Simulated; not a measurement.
# Al₂H (doublet): from Hartree-Fock to the top rungs at distance Al1–Al2 = 7.310 Å, cc-pVDZ, part 2 of 2

Gaussian basis; cc-pVDZ, core rule «outside noble gas», up to 10 orbitals frozen. Earlier steps stand in the parts before.

### Step 11. CASSCF and MRCISD+Q, 3 electrons in 3 orbitals

Input file in.yaml:

```yaml
crystal:
  periodic: [false, false, false]
  atoms:
    - {symbol: Al, position_ang: [0.000000, 0.000000, 1.896923]}
    - {symbol: Al, position_ang: [0.000000, 0.000000, -5.413077]}
    - {symbol: H, position_ang: [0.000000, 0.000000, 3.516153]}
basis:
  gaussian: {orbitals: cc-pVDZ}
magnetization: {spin_polarized: false, initial_magnetization: 1}
correlation: {method: fic_mrcisd_q, electrons: outside_noble_gas, active_space: {window: {electrons: 3, orbitals: 3}}}
```

Launch:

```console
$ dft run in.yaml --threads 1 --pin off --events-out ev --progress --plain --max-ram 2816MiB --backend cpu
```

Log, shortened:

```text
Functional definition: HF
  name "HF"
  cite "Fock, Z. Phys. 61, 126 (1930) doi:10.1007/BF01340294"
  parent pbe
[...]
406 factors; integrals over basis functions are off by at most 1.1e-3 eV
[...]
mean field -13179.12635949 eV, -484.3239605784 hartree, gradient 3.0e-6 eV, S^2 0.750000; 8 other end points of the search recorded, 0 dependent functions left out
reference -13179.12635949 eV, -484.3239605784 hartree; 14, 13 occupied and 27, 28 virtual orbitals, 406 factors
state -13179.59187323 eV, -484.3410678931 hartree
contracted CI cycle   1: correlation 0.00000000 eV, 0.0000000000 hartree, residual 9.53e0 eV
contracted CI cycle   2: correlation -2.58507936 eV, -0.0949999144 hartree, residual 1.75e0 eV
contracted CI cycle   3: correlation -2.69769364 eV, -0.0991384129 hartree, residual 5.70e-1 eV
contracted CI cycle   4: correlation -2.70958233 eV, -0.0995753141 hartree, residual 2.17e-1 eV
[...]
contracted CI cycle   5: correlation -2.80614792 eV, -0.1031240340 hartree, residual 1.21e-1 eV
contracted CI cycle   6: correlation -2.80660057 eV, -0.1031406687 hartree, residual 4.96e-2 eV
contracted CI cycle   7: correlation -2.80667739 eV, -0.1031434917 hartree, residual 1.81e-2 eV
contracted CI cycle   8: correlation -2.80668555 eV, -0.1031437916 hartree, residual 6.64e-3 eV
contracted CI cycle   9: correlation -2.80668684 eV, -0.1031438391 hartree, residual 2.64e-3 eV
contracted CI cycle  10: correlation -2.80668705 eV, -0.1031438466 hartree, residual 1.14e-3 eV
contracted CI cycle  11: correlation -2.80668708 eV, -0.1031438477 hartree, residual 3.64e-4 eV
state -13179.48666044 eV, -484.3372013944 hartree; corrected -13182.65088517 eV, -484.4534845082 hartree
state -13179.48666044 eV, -484.3372013944 hartree; corrected -13182.65088517 eV, -484.4534845082 hartree
WARN: the results are in doubt because another end's mean lies 0.105 eV lower, and its corrected mean 0.043 eV higher
Total energy: -13182.65088517 eV, -484.4534845082 hartree
In doubt: another end's mean lies 0.105 eV lower, and its corrected mean 0.043 eV higher
```

Wall time 3.2 s (1 thread of AMD EPYC 7R13, shared host).

From the report: 5 determinants; active occupations 1.98, 1.00, 0.02. Mind the lines of doubt at the end of the log.

### Step 12. CASSCF and NEVPT2, 3 electrons in 3 orbitals

in.yaml: that of step 11 with these lines changed.

```diff
@@ -9,2 +9,2 @@
 magnetization: {spin_polarized: false, initial_magnetization: 1}
-correlation: {method: fic_mrcisd_q, electrons: outside_noble_gas, active_space: {window: {electrons: 3, orbitals: 3}}}
+correlation: {method: sc_nevpt2, electrons: outside_noble_gas, active_space: {window: {electrons: 3, orbitals: 3}}}
```

The command is unchanged.

Log, shortened:

```text
Functional definition: HF
  name "HF"
  cite "Fock, Z. Phys. 61, 126 (1930) doi:10.1007/BF01340294"
  parent pbe
[...]
406 factors; integrals over basis functions are off by at most 1.1e-3 eV
[...]
mean field -13179.12635949 eV, -484.3239605784 hartree, gradient 3.0e-6 eV, S^2 0.750000; 8 other end points of the search recorded, 0 dependent functions left out
reference -13179.12635949 eV, -484.3239605784 hartree; 14, 13 occupied and 27, 28 virtual orbitals, 406 factors
state -13179.59187323 eV, -484.3410678931 hartree
state -13179.59187323 eV, -484.3410678931 hartree; corrected -13181.53455839 eV, -484.4124602560 hartree
state -13179.48666044 eV, -484.3372013944 hartree
state -13179.48666044 eV, -484.3372013944 hartree; corrected -13181.48128248 eV, -484.4105024023 hartree
state -13179.59187323 eV, -484.3410678931 hartree; corrected -13181.53455839 eV, -484.4124602560 hartree
[...]
Total energy: -13181.53455839 eV, -484.4124602560 hartree
```

Run time: 2.8 s. Hardware: 1 thread of AMD EPYC 7R13, shared host.

From the report: 2 determinants; active occupations 1.91, 1.00, 0.09.

### Step 13. CASSCF and MRCISD+Q, 7 electrons in 9 orbitals

in.yaml: that of step 12 with these lines changed.

```diff
@@ -9,2 +9,2 @@
 magnetization: {spin_polarized: false, initial_magnetization: 1}
-correlation: {method: sc_nevpt2, electrons: outside_noble_gas, active_space: {window: {electrons: 3, orbitals: 3}}}
+correlation: {method: fic_mrcisd_q, electrons: outside_noble_gas, active_space: {window: {electrons: 7, orbitals: 9}, shells: [{species: Al, l: s, shell: 3}, {species: Al, l: p, shell: 3}, {species: H, l: s, shell: 1}]}}
```

Same command.

Log, shortened:

```text
Functional definition: HF
  name "HF"
  cite "Fock, Z. Phys. 61, 126 (1930) doi:10.1007/BF01340294"
  parent pbe
[...]
711 factors; integrals over basis functions are off by at most 2.1e-7 eV
[...]
mean field -13179.12637546 eV, -484.3239611653 hartree, gradient 1.0e-6 eV, S^2 0.750000; 8 other end points of the search recorded, 0 dependent functions left out
reference -13179.12637546 eV, -484.3239611653 hartree; 14, 13 occupied and 27, 28 virtual orbitals, 711 factors
state -13180.97552412 eV, -484.3919161251 hartree
contracted CI cycle   1: correlation 0.00000000 eV, 0.0000000000 hartree, residual 7.32e0 eV
contracted CI cycle   2: correlation -1.41824362 eV, -0.0521194918 hartree, residual 1.62e0 eV
contracted CI cycle   3: correlation -1.49257137 eV, -0.0548509860 hartree, residual 4.09e-1 eV
contracted CI cycle   4: correlation -1.49596717 eV, -0.0549757794 hartree, residual 1.16e-1 eV
contracted CI cycle   5: correlation -1.49625726 eV, -0.0549864402 hartree, residual 3.14e-2 eV
contracted CI cycle   6: correlation -1.49628064 eV, -0.0549872994 hartree, residual 1.02e-2 eV
contracted CI cycle   7: correlation -1.49628267 eV, -0.0549873739 hartree, residual 2.72e-3 eV
contracted CI cycle   8: correlation -1.49628282 eV, -0.0549873795 hartree, residual 8.30e-4 eV
state -13180.97552412 eV, -484.3919161251 hartree; corrected -13182.55458015 eV, -484.4499453640 hartree
Total energy: -13182.55458015 eV, -484.4499453640 hartree
Checks for a lower state left out: starts, orbital_swaps
```

Wall time 6.5 s (1 thread of AMD EPYC 7R13, shared host); peak memory 0.38 GiB.

From the report: 2,652 determinants; active occupations 1.98, 1.91, 1.87, 1.00, 0.06, 0.06, 0.04, 0.04, 0.02.

### Step 14. CASSCF and NEVPT2, 7 electrons in 9 orbitals

Input file in.yaml:

```yaml
crystal:
  periodic: [false, false, false]
  atoms:
    - {symbol: Al, position_ang: [0.000000, 0.000000, 1.896923]}
    - {symbol: Al, position_ang: [0.000000, 0.000000, -5.413077]}
    - {symbol: H, position_ang: [0.000000, 0.000000, 3.516153]}
basis:
  gaussian: {orbitals: cc-pVDZ}
magnetization: {spin_polarized: false, initial_magnetization: 1}
correlation: {method: sc_nevpt2, electrons: outside_noble_gas, active_space: {window: {electrons: 7, orbitals: 9}, shells: [{species: Al, l: s, shell: 3}, {species: Al, l: p, shell: 3}, {species: H, l: s, shell: 1}]}}
```

Launched as before.

Log, shortened:

```text
Functional definition: HF
  name "HF"
  cite "Fock, Z. Phys. 61, 126 (1930) doi:10.1007/BF01340294"
  parent pbe
[...]
711 factors; integrals over basis functions are off by at most 2.1e-7 eV
[...]
mean field -13179.12637546 eV, -484.3239611653 hartree, gradient 1.0e-6 eV, S^2 0.750000; 8 other end points of the search recorded, 0 dependent functions left out
reference -13179.12637546 eV, -484.3239611653 hartree; 14, 13 occupied and 27, 28 virtual orbitals, 711 factors
state -13180.97552412 eV, -484.3919161251 hartree
state -13180.97552412 eV, -484.3919161251 hartree; corrected -13181.98669873 eV, -484.4290761068 hartree
Total energy: -13181.98669873 eV, -484.4290761068 hartree
Checks for a lower state left out: starts, orbital_swaps
```

It took 4.8 s on 1 thread of AMD EPYC 7R13, shared host.

From the report: 2,652 determinants; active occupations 1.98, 1.91, 1.87, 1.00, 0.06, 0.06, 0.04, 0.04, 0.02.

### Step 15. Full CI

Input file in.yaml:

```yaml
crystal:
  periodic: [false, false, false]
  atoms:
    - {symbol: Al, position_ang: [0.000000, 0.000000, 1.896923]}
    - {symbol: Al, position_ang: [0.000000, 0.000000, -5.413077]}
    - {symbol: H, position_ang: [0.000000, 0.000000, 3.516153]}
basis:
  gaussian: {orbitals: cc-pVDZ}
magnetization: {spin_polarized: false, initial_magnetization: 1}
correlation: {method: fci, electrons: outside_noble_gas}
```

Launch:

```console
$ dft run in.yaml --threads 2 --pin off --events-out ev --progress --plain --max-ram 16896MiB --backend cuda --devices 0, --max-vram 18GiB
```

Log, shortened:

```text
Functional definition: HF
  name "HF"
  cite "Fock, Z. Phys. 61, 126 (1930) doi:10.1007/BF01340294"
  parent pbe
[...]
711 factors; integrals over basis functions are off by at most 2.1e-7 eV
[...]
mean field -13179.12637546 eV, -484.3239611653 hartree, gradient 1.0e-6 eV, S^2 0.750000; 8 other end points of the search recorded, 0 dependent functions left out
[...]
determinant -13179.12637546 eV, -484.3239611653 hartree, with singles and doubles -13182.49852586 eV, -484.4478854069 hartree
determinant -13179.11131689 eV, -484.3234077731 hartree, with singles and doubles -13182.48779188 eV, -484.4474909405 hartree
determinant -13179.12637546 eV, -484.3239611653 hartree, with singles and doubles -13182.49862692 eV, -484.4478891207 hartree
determinant -13179.11131689 eV, -484.3234077731 hartree, with singles and doubles -13182.48792144 eV, -484.4474957018 hartree
10 core orbitals not correlated: weight in the atoms' cores, before any rotation towards them, 1.000 or more for the frozen orbitals, at most 0.000 for the correlated occupied ones
reference -13179.12637546 eV, -484.3239611653 hartree; 4, 3 occupied and 27, 28 virtual orbitals, 711 factors
state -13182.56827458 eV, -484.4504486250 hartree
Total energy: -13182.56827458 eV, -484.4504486250 hartree
```

Wall time 15 s (1 × H100 (card shared with other runs) with 2 threads of AMD EPYC 7R13, shared host); peak host memory 0.89 GiB.

From the report: 35,359,296 determinants, symmetry B2.

### Step 16. How many determinants matter

Natural occupations of the FCI state about the gap (report; correlated orbitals 1 to 10): 1.955, 1.886, 1.869, 0.980, 0.055, 0.055, 0.045, 0.045, 0.028, 0.013. The count of effectively unpaired electrons, Σ n²(2 − n)², is 1.16; a single determinant of this spin has 1.

### Step 17. All levels against the top one

The yardstick is full CI for this spin, exact in this basis with these frozen cores. Rows without a time come out of other runs: HF, MP2 and CCSD of CCSD(T), CCSDT of CCSDT(Q), CASSCF and MRCISD of the multireference runs. The times of RCCSD(T), UCCSD(T) include forces.

| method | energy from the lowest RHF (kJ/mol) | from FCI (kJ/mol) | time |
| --- | --- | --- | --- |
| RHF | 0.0 | +332.1 |  |
| UHF | -9.9 | +322.2 | 2 s |
| RMP2 | -224.8 | +107.3 |  |
| UMP2 | -216.8 | +115.3 |  |
| CISD | -299.7 | +32.4 | 0.98 s |
| RCCSD | -325.4 | +6.7 |  |
| UCCSD | -325.7 | +6.4 |  |
| RCCSD(T) | -330.1 | +2.0 | 7 s |
| UCCSD(T) | -330.1 | +2.0 | 11 s |
| BCCD(T) | -330.1 | +2.0 | 3.6 s |
| RCCSDT | -332.0 | +0.1 |  |
| UCCSDT | -332.0 | +0.1 |  |
| RCCSDT(Q) | -332.1 | 0.0 | 8 s |
| UCCSDT(Q) | -332.1 | 0.0 | 25 s |
| RCCSDTQ | -332.1 | 0.0 | 13 s (GPU) |
| UCCSDTQ | -332.1 | 0.0 | 47 s (GPU) |
| CASSCF pair | -44.9 | +287.2 |  |
| NEVPT2 pair | -232.4 | +99.7 | 2.8 s |
| CASSCF valence | -178.4 | +153.7 |  |
| NEVPT2 valence | -276.0 | +56.1 | 4.8 s |
| MRCISD valence | -322.8 | +9.3 |  |
| MRCISD+Q valence | -330.8 | +1.3 | 6.5 s |
| FCI | -332.1 | 0 | 15 s (GPU) |

Some runs used a GPU and others CPU threads alone; cost is compared among the CPU runs only.

Among the levels timed on like hardware, those that no quicker one beats, quickest first: CISD (0.98 s, +32.4 kJ/mol); BCCD(T) (3.6 s, +2.0 kJ/mol); MRCISD+Q valence (6.5 s, +1.3 kJ/mol); RCCSDT(Q) (8 s, 0.0 kJ/mol).

Not comparable, so not listed: CASSCF and MRCISD+Q, 3 electrons in 3 orbitals (they don't share determinant, frozen orbitals or solution with the rows shown, or repeat one).

### Step 18. Outcome

The summary covers parts 1 to 2.

```
                         quantity                                                                                                  value
         FCI below the RHF energy                                                                                             -3.4419 eV
                    RMP2 from FCI                                                                                          +107.3 kJ/mol
                    UMP2 from FCI                                                                                          +115.3 kJ/mol
                   RCCSD from FCI                                                                                            +6.7 kJ/mol
                RCCSD(T) from FCI                                                                                            +2.0 kJ/mol
                UCCSD(T) from FCI                                                                                            +2.0 kJ/mol
               RCCSDT(Q) from FCI                                                                                             0.0 kJ/mol
               UCCSDT(Q) from FCI                                                                                             0.0 kJ/mol
             NEVPT2 pair from FCI                                                                                           +99.7 kJ/mol
          NEVPT2 valence from FCI                                                                                           +56.1 kJ/mol
        MRCISD+Q valence from FCI                                                                                            +1.3 kJ/mol
levels within 1 kcal/mol (43 meV)  RCCSD(T), UCCSD(T), BCCD(T), RCCSDT, UCCSDT, RCCSDT(Q), UCCSDT(Q), RCCSDTQ, UCCSDTQ, MRCISD+Q valence
                    T1 diagnostic                                                                                                  0.020
   effectively unpaired electrons                                                                                                   1.16
```

RCCSD(T) misses by +2.0 kJ/mol, 0.6 % of the correlation energy. One determinant dominates. Of the multireference levels listed MRCISD+Q valence comes nearest in total energy (+1.3 kJ/mol), which doesn't show that its space is the better one. These misses are within one basis, not against nature; the frozen cores of restricted and unrestricted runs differ, which can shift their rows.

For cost: RCCSDT(Q) gets within 0.0 kJ/mol in 8 s; the quickest level in the cost chart, CISD, takes 0.98 s and misses by 32.4 kJ/mol.
